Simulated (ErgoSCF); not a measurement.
**HF (hydrogen fluoride): UB3P86(VWN5)/Turbomole-SVP**

Aim: the vertical electron affinity of HF (hydrogen fluoride) at UB3P86(VWN5)/Turbomole-SVP, from 2 runs. 

The results are computed with ErgoSCF 3.8.

4 further runs of the same task are left out: 2 that didn't finish, 2 set aside as unsound or not needed.

**The experiment to reproduce.**

NIST CCCBDB quotes, for the gas: dipole moment 1.82 D.

The results are compared with them further down.

### 1 Starting point

HF: 2 atoms, total charge 0, spin state singlet. As SMILES, `F`. The coordinates come from a PBE0-D4/def2-TZVP relaxation.

Bond lengths: F1–H2 0.920 Å.

### 2 The energy at UB3P86(VWN5)/Turbomole-SVP

Contents of molecule.xyz:

```xyz
2

F     -0.390000     0.144600    -0.196400
H      0.390000    -0.144600     0.196400
```

The run is started by

```sh
ergo -m molecule.xyz -e 'set_nthreads(1)' -e 'scf.output_mulliken_pop = 1' -e 'scf.starting_guess_disturbance = 0.02' -e 'tmpdir = "."' -e 'scf.force_unrestricted = 1' -e 'scf.use_diagonalization = 1' -e 'basis = "Turbomole-SVP"' -e 'XC.type = "Turbo"' -e 'scf.max_number_of_iterations = 150' -e 'run "B3P86"'
```

Standard output:

```text
[...]
INDF Weighted mixed functional:
[...]
INSC Energy   1 =        -46.50658882912
[...]
INDE E_LUMO =          0.05850445446
[...]
INSC Energy  15 =       -100.33152489880  ( diff     -0.000000000000924 )
[...]
RESC CONVERGED after  15 iterations.
RESC FINAL ENERGY:       -100.33152489880
RESC FINAL <S2> =          0.00000000000
[...]
INSC SCF: dipole_moment_x [atomic units] =       0.61994531
INSC SCF: dipole_moment_y [atomic units] =      -0.22985500
INSC SCF: dipole_moment_z [atomic units] =       0.31219745
[...]
```

Run time: 1 s. Hardware: 1 thread of Arm Neoverse V2, shared host; peak memory 0.26 GiB.

### 3 The doublet anion

Contents of input.xyz:

```xyz
2
FH
F     -0.390000     0.144600    -0.196400
H      0.390000    -0.144600     0.196400
```

The run is started by

```sh
ergo -m input.xyz -e 'set_nthreads("env")' -e 'basis = "Turbomole-SVP"' -e 'tmpdir = "."' -e 'charge = -1' -e 'scf.use_diagonalization = 1' -e 'scf.starting_guess_disturbance = 0.02' -e 'scf.max_number_of_iterations = 150' -e 'XC.type = "Turbo"' -e 'spin_polarization = 1' -e 'scf.output_mulliken_pop = 1' -e 'run "B3P86"'
```

Standard output:

```text
[...]
INDF Weighted mixed functional:
[...]
INSC Energy   1 =        -48.10021083325
[...]
INDE E_LUMO =          0.36732643888
[...]
INSC Energy  15 =       -100.18472776968  ( diff     -0.000000000001478 )
[...]
RESC CONVERGED after  15 iterations.
RESC FINAL ENERGY:       -100.18472776968
RESC FINAL <S2> =          0.75015168311
[...]
INSC SCF: dipole_moment_x [atomic units] =      -0.33586930
INSC SCF: dipole_moment_y [atomic units] =       0.12453125
INSC SCF: dipole_moment_z [atomic units] =      -0.16913914
[...]
```

It took 1 s on 1 thread of Arm Neoverse V2, shared host; peak memory 0.26 GiB.

### 4 Summary of results

Level: UB3P86(VWN5)/Turbomole-SVP.

| quantity | value |
| --- | --- |
| singlet HF: total energy | -100.33152 Eh |
| singlet HF: dipole moment | 1.86 D |
| doublet anion: total energy | -100.18473 Eh |
| doublet anion: ⟨S²⟩ | 0.750 |
| vertical electron affinity (to the doublet anion) | -3.995 eV |

In words: The anion lies 3.99 eV (385 kJ/mol) above the neutral: the electron isn't bound at this level, and such a value depends on the basis. Without diffuse functions anions come out too high. Experiment gives 1.82 D for the dipole moment (NIST CCCBDB), so the computed value is 0.04 D (2.1 %) too high.
